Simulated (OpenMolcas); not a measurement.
**C3H5Cl (SMILES C/C=C/Cl) at B3LYP/6-31G(d) (spherical functions)**

Aim: energy and forces of C3H5Cl. 

The results are computed with OpenMolcas 26.06.

### 1 Starting point

The species is C3H5Cl (9 atoms), meant as a singlet with charge 0. As SMILES, `C/C=C/Cl`. The shape is that of a PBE0-D4/def2-TZVP optimisation.

Bond lengths: C1–C2 1.489 Å, C2–C3 1.323 Å, C3–Cl4 1.723 Å, C1–H5 1.094 Å, C1–H6 1.091 Å, C1–H7 1.094 Å, C2–H8 1.086 Å, C3–H9 1.083 Å. Some angles: C1–C2–C3 123.3°, C2–C3–Cl4 123.4°, C1–C2–H8 117.8°, C3–C2–H8 118.8°, C2–C1–H5 110.9°, C2–C1–H6 111.7°, C2–C1–H7 110.9°, C2–C3–H9 123.5°, Cl4–C3–H9 113.2°, H5–C1–H6 108.2°.

### 2 Energy and forces at B3LYP/6-31G(d) (spherical functions)

File run.inp:

```
* C3H5Cl Kohn-Sham DFT

&GATEWAY
  BasLib=$CurrDir
  BasisSet
  C.6-31Gs....
  C1 0.174030 1.081720 -0.481760 angstrom
  C2 0.079560 -0.394680 -0.311190 angstrom
  C3 -0.271700 -0.974230 0.824660 angstrom
  End of Basis
  BasisSet
  Cl.6-31Gs....
  Cl4 -0.380880 -2.682470 1.023190 angstrom
  End of Basis
  BasisSet
  H.6-31Gs....
  H5 -0.499480 1.426620 -1.272190 angstrom
  H6 -0.080490 1.611010 0.438130 angstrom
  H7 1.185800 1.376040 -0.776810 angstrom
  H8 0.312930 -1.019920 -1.168380 angstrom
  H9 -0.519780 -0.424080 1.724330 angstrom
  End of Basis

&SEWARD
  GridInput
  Grid=UltraFine
  End of Grid

&SCF
  KSDFT=B3LYP
  Thresholds=1e-10 1e-07 1e-07 1e-05
  PrOrbitals=1 1

&ALASKA
```

The basis set 6-31G* is read from a file made from the Basis Set Exchange's data (not shown).

The run is started by

```console
$ export MOLCAS_MEM=1860
$ pymolcas run.inp > run.log
```

What values should one expect? Wanted: total energy; dipole moment; HOMO energy; LUMO energy; HOMO–LUMO gap; largest force on an atom.

**Answer.** As computed:

Level: B3LYP/6-31G* (spherical functions).

```
                quantity          value
            total energy  -577.49891 Eh
           dipole moment         1.97 D
             HOMO energy       -6.69 eV
             LUMO energy        0.32 eV
           HOMO–LUMO gap        7.01 eV
largest force on an atom     0.724 eV/Å
```

In words: Mulliken charges run from -0.49 on C1 to +0.18 on H9. The largest force is 0.72 eV/Å: the shape isn't a stationary point for this species at this level. The measured dipole moment is 1.97 D (NIST CCCBDB); the computed value is within 0.01 D.

**Sources of the measured values.**

NIST CCCBDB quotes, for the gas: dipole moment 1.97 D.

Timing: a run of the OpenMolcas calculation behind this (9 atoms in its input) took 38 s of wall time on one thread of Intel Xeon Platinum 8259CL (Skylake/Cascade Lake). The host was shared with other jobs, which can slow a run.
